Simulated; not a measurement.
In r²SCAN (plane waves, PAW), CoSi2 in the fluorite or antifluorite type structure (Fm-3m) relaxes to a = 5.315 Å. Co has 8 nearest neighbours from 2.30 Å (cubic). Its formation energy from the elements is -0.40 eV/atom, with no fitted shifts.

Electronic character: metallic (no gap). The magnetic state found is non-magnetic (starting moments vanished).

An equation-of-state fit gives a bulk modulus of 196 GPa. The relaxed-ion elastic constants in GPa are C11 = 267, C12 = 161, C44 = 103. The elastic constants imply a Debye temperature near 565 K. The highest mode at Γ lies at 43.2 meV. Bader charges are Co -1.13, Si +0.57 e.

Measured, for comparison: a (Å) 5.365 [room temperature; as given in Ganesh Hegde, R. Chris Bowen, Applied Physics Letters (2014), arXiv:1405.1317] against 5.315; ΔH_f (eV/atom) -0.36 [room temperature; 298 K; as given in Amanda Wang, Ryan Kingsbury, Matthew McDermott et al., Scientific Reports (2021), doi:10.1038/s41598-021-94550-5] against -0.40. The calculation is for a static lattice.

Symmetry was held in the r²SCAN relaxation; of distortions, only those at the zone centre were tested. The workflow began spin-polarised and lost its moments. As this level gives no gap, shear constants depend on the k-mesh and smearing (Fermi–Dirac, 0.1 eV here). The references are the lowest solids computed at this level, not always the standard phases.

Potentials: the later of the program's two PAW sets.
